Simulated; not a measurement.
Q: Ga2O3 in space group C2/m (No. 12; Pearson symbol mS20) is relaxed with PBEsol in a plane-wave PAW code. What lattice parameters of the conventional cell result?

A: a = 12.279 Å, b = 3.047 Å, c = 5.810 Å, β = 103.7°.

Q: Give the free coordinates with the occupied sites.

A: In one choice of origin and axes:

```
atom  site  symmetry       x       y       z
----  ----  --------  ------  ------  ------
Ga      4i         m  0.1588  0.5000  0.3145
Ga      4i         m  0.0904  0.0000  0.7953
O       4i         m  0.4963  0.0000  0.2559
O       4i         m  0.1732  0.0000  0.5628
O       4i         m  0.1653  0.0000  0.1095
```

Q: Is it a metal or does it have a gap at this level?

A: A gap of 2.22 eV.

Measured, for comparison: gap (eV) 4.85 [ARPES, indirect, as cited; room temperature; as given in Kelsey A. Mengle, Guangsha Shi, Dylan Bayerl et al., Applied Physics Letters (2016), arXiv:1902.02681] against 2.22. The calculation is for a static lattice.

The cell was relaxed with PBEsol under the symmetry of its start. Spin–orbit coupling is left out wherever it is not named.

Potentials: the earlier of the program's two PAW sets. The files were generated under PBE; for other functionals the program regenerates the frozen cores, and for LDA and PBEsol the local potential too.
